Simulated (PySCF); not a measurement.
PySCF input (TPSSh/def2-TZVPD):

```python
from pyscf import gto, scf, dft

mol = gto.M(
    atom='''
    Pb    0.00000000    0.00000000    0.00000000
    ''',
    basis='def2-tzvpd',
    ecp='def2-tzvp',
    charge=0,
    spin=2,
    symmetry='D2h',
    verbose=4,
)

mf = dft.UKS(mol, xc='tpssh').density_fit(auxbasis='def2-universal-jkfit')
mf.grids.level = 3
mf.conv_tol = 1e-9
mf.max_cycle = 100
mf.max_memory = 1500
mf.kernel()
if not mf.converged:
    mf = mf.newton()
    mf.kernel(mf.make_rdm1())
mf.analyze()
```

Output:

```
PySCF version 2.14.0

[INPUT] verbose = 4
[INPUT] num. atoms = 1
[INPUT] num. electrons = 22
[INPUT] charge = 0
[INPUT] spin (= nelec alpha-beta = 2S) = 2
[INPUT] symmetry D2h subgroup None
[INPUT] Mole.unit = angstrom
[INPUT] Symbol           X                Y                Z      unit          X                Y                Z       unit  Magmom
[INPUT]  1 Pb     0.000000000000   0.000000000000   0.000000000000 AA    0.000000000000   0.000000000000   0.000000000000 Bohr   0.0

nuclear repulsion = 0
point group symmetry = SO3, use subgroup D2h
symmetry origin: [0. 0. 0.]
symmetry axis x: [1. 0. 0.]
symmetry axis y: [0. 1. 0.]
symmetry axis z: [0. 0. 1.]
num. orbitals of irrep Ag = 15
num. orbitals of irrep B1g = 4
num. orbitals of irrep B2g = 4
num. orbitals of irrep B3g = 4
num. orbitals of irrep Au = 2
num. orbitals of irrep B1u = 9
num. orbitals of irrep B2u = 9
num. orbitals of irrep B3u = 9
number of shells = 18
number of NR pGTOs = 97
number of NR cGTOs = 56
basis = def2-tzvpd
ecp = def2-tzvp

******** <class 'pyscf.df.df_jk.DFSymAdaptedUKS'> ********
method = DFSymAdaptedUKS
initial guess = minao
damping factor = 0
level_shift factor = 0
DIIS = <class 'pyscf.scf.diis.CDIIS'>
diis_start_cycle = 1
diis_space = 8
diis_damp = 0
SCF conv_tol = 1e-09
SCF conv_tol_grad = None
SCF max_cycles = 100
direct_scf = False
number electrons alpha = 12  beta = 10
XC library pyscf.dft.libxc version 7.1.2
    S. Lehtola, C. Steigemann, M. J. T. Oliveira, and M. A. L. Marques,  SoftwareX 7, 1–5 (2018)
XC functionals = tpssh
    V. N. Staroverov, G. E. Scuseria, J. Tao, and J. P. Perdew,  J. Chem. Phys. 119, 12129 (2003)
radial grids:
    Treutler-Ahlrichs [JCP 102, 346 (1995); DOI:10.1063/1.469408] (M4) radial grids

becke partition: Becke, JCP 88, 2547 (1988); DOI:10.1063/1.454033
pruning grids: <function nwchem_prune>
grids dens level: 3
symmetrized grids: D2h
atomic radii adjust function: <function treutler_atomic_radii_adjust>
small_rho_cutoff = 0
Freeze 0 electrons in irreps []
[...]
beta  HOMO (Ag) = -0.424443969590113  LUMO (B3u) = -0.101495061906657
  HOMO = -0.157309162154  LUMO = -0.125013781027  gap/eV = 0.87880
Extra cycle  E= -192.77469379485  delta_E= -2.56e-13  |g|= 1.35e-07  |ddm|= 2.53e-06
converged SCF energy = -192.77469379485  <S^2> = 2.0022189  2S+1 = 3.0014789
**** SCF Summaries ****
Total Energy =                        -192.774693794849867
Nuclear Repulsion Energy =               0.000000000000000
One-electron Energy =                 -335.908660818904139
Two-electron Energy =                  143.133967024054272
Two-electron Coulomb Energy =          159.082604183320910
DFT Exchange-Correlation Energy =      -15.948637159266628
HOMO-LUMO gap [eV] =                     0.878802082519080
Wave-function symmetry = B3g
alpha occupancy for each irrep:     Ag  B1g  B2g  B3g   Au  B1u  B2u  B3u
                                     4    1    1    1    0    2    2    1
beta  occupancy for each irrep:     Ag  B1g  B2g  B3g   Au  B1u  B2u  B3u
                                     4    1    1    1    0    1    1    1
**** MO energy ****
alpha MO #1 (Ag #1), energy= -5.43185505837809 occ= 1
alpha MO #2 (B3u #1), energy= -3.28574083659638 occ= 1
alpha MO #3 (B1u #1), energy= -3.27403511160662 occ= 1
alpha MO #4 (B2u #1), energy= -3.27403511160663 occ= 1
alpha MO #5 (Ag #2), energy= -0.817562878154472 occ= 1
alpha MO #6 (B1g #1), energy= -0.814310905884495 occ= 1
alpha MO #7 (B2g #1), energy= -0.814310905884494 occ= 1
alpha MO #8 (Ag #3), energy= -0.803412243607817 occ= 1
alpha MO #9 (B3g #1), energy= -0.803412243606804 occ= 1
alpha MO #10 (Ag #4), energy= -0.474278235775532 occ= 1
alpha MO #11 (B1u #2), energy= -0.157309162154383 occ= 1
alpha MO #12 (B2u #2), energy= -0.157309162154387 occ= 1
alpha MO #13 (B3u #2), energy= -0.125013781027042 occ= 0
alpha MO #14 (Ag #5), energy= -0.0019608581747832 occ= 0
alpha MO #15 (B3g #2), energy= 0.0543409413270994 occ= 0
alpha MO #16 (Ag #6), energy= 0.0543409431857604 occ= 0
alpha MO #17 (B1g #2), energy= 0.0547952546289281 occ= 0
alpha MO #18 (B2g #2), energy= 0.0547952546289266 occ= 0
alpha MO #19 (Ag #7), energy= 0.0578608259526004 occ= 0
alpha MO #20 (B3u #3), energy= 0.0927651673993202 occ= 0
alpha MO #21 (B1u #3), energy= 0.0933996414616987 occ= 0
alpha MO #22 (B2u #3), energy= 0.093399641461688 occ= 0
alpha MO #23 (B3g #3), energy= 0.257615585424589 occ= 0
alpha MO #24 (Ag #8), energy= 0.257615587056946 occ= 0
alpha MO #25 (B1g #3), energy= 0.261328117144665 occ= 0
alpha MO #26 (B2g #3), energy= 0.261328117144666 occ= 0
alpha MO #27 (Ag #9), energy= 0.268368554938982 occ= 0
alpha MO #28 (Ag #10), energy= 0.322387793876572 occ= 0
alpha MO #29 (Au #1), energy= 0.635197413477502 occ= 0
alpha MO #30 (B3u #4), energy= 0.635197413830903 occ= 0
alpha MO #31 (B1u #4), energy= 0.635358558431214 occ= 0
alpha MO #32 (B2u #4), energy= 0.635358558431212 occ= 0
alpha MO #33 (B3u #5), energy= 0.636144886670923 occ= 0
alpha MO #34 (B1u #5), energy= 0.640544311368814 occ= 0
alpha MO #35 (B2u #5), energy= 0.640544311368816 occ= 0
alpha MO #36 (B3u #6), energy= 0.681166406328988 occ= 0
alpha MO #37 (B1u #6), energy= 0.684443632968692 occ= 0
alpha MO #38 (B2u #6), energy= 0.684443632968669 occ= 0
alpha MO #39 (B1g #4), energy= 1.02906317021705 occ= 0
alpha MO #40 (B2g #4), energy= 1.02906317021706 occ= 0
alpha MO #41 (Ag #11), energy= 1.02936054962642 occ= 0
alpha MO #42 (Ag #12), energy= 1.03498553308516 occ= 0
alpha MO #43 (B3g #4), energy= 1.03498553294829 occ= 0
alpha MO #44 (B3u #7), energy= 2.04021807657559 occ= 0
alpha MO #45 (B1u #7), energy= 2.0412049802833 occ= 0
alpha MO #46 (B2u #7), energy= 2.04120498028331 occ= 0
alpha MO #47 (Au #2), energy= 2.04584430627834 occ= 0
alpha MO #48 (B3u #8), energy= 2.04584430644824 occ= 0
alpha MO #49 (B1u #8), energy= 2.05602974625084 occ= 0
alpha MO #50 (B2u #8), energy= 2.05602974625084 occ= 0
alpha MO #51 (Ag #13), energy= 2.77573102153608 occ= 0
alpha MO #52 (Ag #14), energy= 35.3383081113205 occ= 0
alpha MO #53 (B3u #9), energy= 35.6306295208046 occ= 0
alpha MO #54 (B1u #9), energy= 35.6347751549201 occ= 0
alpha MO #55 (B2u #9), energy= 35.6347751549201 occ= 0
alpha MO #56 (Ag #15), energy= 124.853203340989 occ= 0
beta  MO #1 (Ag #1), energy= -5.42871776503828 occ= 1
beta  MO #2 (B3u #1), energy= -3.28568974658746 occ= 1
beta  MO #3 (B1u #1), energy= -3.27064570954778 occ= 1
beta  MO #4 (B2u #1), energy= -3.27064570954778 occ= 1
beta  MO #5 (Ag #2), energy= -0.813461045693002 occ= 1
beta  MO #6 (B1g #1), energy= -0.808020447828009 occ= 1
beta  MO #7 (B2g #1), energy= -0.80802044782801 occ= 1
beta  MO #8 (Ag #3), energy= -0.792952985893259 occ= 1
beta  MO #9 (B3g #1), energy= -0.792952985894121 occ= 1
beta  MO #10 (Ag #4), energy= -0.424443969590113 occ= 1
beta  MO #11 (B3u #2), energy= -0.101495061906657 occ= 0
beta  MO #12 (B1u #2), energy= -0.0821008030595509 occ= 0
beta  MO #13 (B2u #2), energy= -0.0821008030595514 occ= 0
beta  MO #14 (Ag #5), energy= 0.017828189297437 occ= 0
beta  MO #15 (Ag #6), energy= 0.0749252626827416 occ= 0
beta  MO #16 (B1g #2), energy= 0.0776380012460826 occ= 0
beta  MO #17 (B2g #2), energy= 0.07763800124608 occ= 0
beta  MO #18 (Ag #7), energy= 0.079128176384881 occ= 0
beta  MO #19 (B3g #2), energy= 0.0791283197946554 occ= 0
beta  MO #20 (B3u #3), energy= 0.113374208060714 occ= 0
beta  MO #21 (B1u #3), energy= 0.124749465474126 occ= 0
beta  MO #22 (B2u #3), energy= 0.124749465474117 occ= 0
beta  MO #23 (Ag #8), energy= 0.288544449610828 occ= 0
beta  MO #24 (B1g #3), energy= 0.292068974235589 occ= 0
beta  MO #25 (B2g #3), energy= 0.292068974235589 occ= 0
beta  MO #26 (Ag #9), energy= 0.299014836705111 occ= 0
beta  MO #27 (B3g #3), energy= 0.299014935272723 occ= 0
beta  MO #28 (Ag #10), energy= 0.343954141076661 occ= 0
beta  MO #29 (B3u #4), energy= 0.660321593561647 occ= 0
beta  MO #30 (B1u #4), energy= 0.66396801338165 occ= 0
beta  MO #31 (B2u #4), energy= 0.663968013381647 occ= 0
beta  MO #32 (Au #1), energy= 0.674850726153113 occ= 0
beta  MO #33 (B3u #5), energy= 0.67485072662308 occ= 0
beta  MO #34 (B3u #6), energy= 0.69084242558121 occ= 0
beta  MO #35 (B1u #5), energy= 0.692533874463257 occ= 0
beta  MO #36 (B2u #5), energy= 0.69253387446326 occ= 0
beta  MO #37 (B1u #6), energy= 0.705109703607054 occ= 0
beta  MO #38 (B2u #6), energy= 0.705109703607048 occ= 0
beta  MO #39 (Ag #11), energy= 1.04215636298135 occ= 0
beta  MO #40 (B1g #4), energy= 1.04808055730693 occ= 0
beta  MO #41 (B2g #4), energy= 1.04808055730695 occ= 0
beta  MO #42 (Ag #12), energy= 1.0636272736541 occ= 0
beta  MO #43 (B3g #4), energy= 1.06362729259424 occ= 0
beta  MO #44 (B3u #7), energy= 2.04550776145025 occ= 0
beta  MO #45 (B1u #7), energy= 2.04776699822807 occ= 0
beta  MO #46 (B2u #7), energy= 2.04776699822808 occ= 0
[...]
```
